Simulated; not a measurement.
**Lattice constant a of some elemental solids other than molecular ones**

Method: LDA (PAW). References are measured values corrected to a static lattice or taken at low temperature (these still hold zero-point motion). The table is a random draw of 14 from 29 solids with such references.

Values in Å.

```tsv
solid	reference	LDA	error (%)
fcc Ag	4.062	4.001	-1.50
diamond-structure Ge	5.644	5.621	-0.41
bcc Nb	3.294	3.247	-1.43
fcc Au	4.062	4.047	-0.37
fcc Pt	3.913	3.894	-0.49
fcc Cu	3.595	3.518	-2.14
bcc Li	3.449	3.363	-2.49
fcc Rh	3.794	3.754	-1.05
bcc Cr (run non-magnetic)	2.877	2.789	-3.06
fcc Pd	3.876	3.840	-0.93
bcc K	5.212	5.044	-3.22
grey tin (α-Sn)	6.477	6.472	-0.08
bcc Ba	4.995	4.757	-4.76
fcc Sr	6.045	5.793	-4.17
```

Over these 14 solids the mean error is -1.86 %, the mean absolute error 1.86 % (median 1.46 %), and the worst case bcc Ba at -4.76 %; the value is too low in 14 of 14 cases. Over all 29 the mean error is -1.97 % and the mean absolute error 1.97 % (median 1.42 %).

All these references are brought to a static lattice.

Spin–orbit coupling is left out, also for the solids with elements from indium on (fcc Au, fcc Pt, grey tin (α-Sn), bcc Ba); its size isn't shown.

Differences are worked out from the printed values.

Caveats: chromium is run without moments, while the real metal has a spin-density wave at low temperature (bcc Cr); the gap of the solid is closed in this run (diamond-structure Ge). The program's density-functional and Hartree–Fock values are scalar-relativistic unless marked +SOC, with PAW data made under PBE.

The program's runs of these crystals have no spin polarisation.

Not in this set, of the elemental solids other than molecular ones with a reference value in our tables and a result at some level: 19 for a reference at room or unstated temperature (hcp Be, hcp Cd, hcp Co, hcp Hf, body-centred tetragonal In and 14 more); 4 for a high-temperature or high-pressure phase (β-phase Mn, bcc Ti, bcc Tl, bcc Zr). These can be a level's worst cases. At least 1 more with a reference value is held back for tests. Layered and molecular crystals are counted apart. The metals Ce to Yb are counted apart.

References as tabulated in Mejia-Rodriguez and Trickey (2018), arXiv:1807.09216; Csonka et al. (2009), arXiv:0903.4037; Levämäki et al. (2014), arXiv:1402.3671.
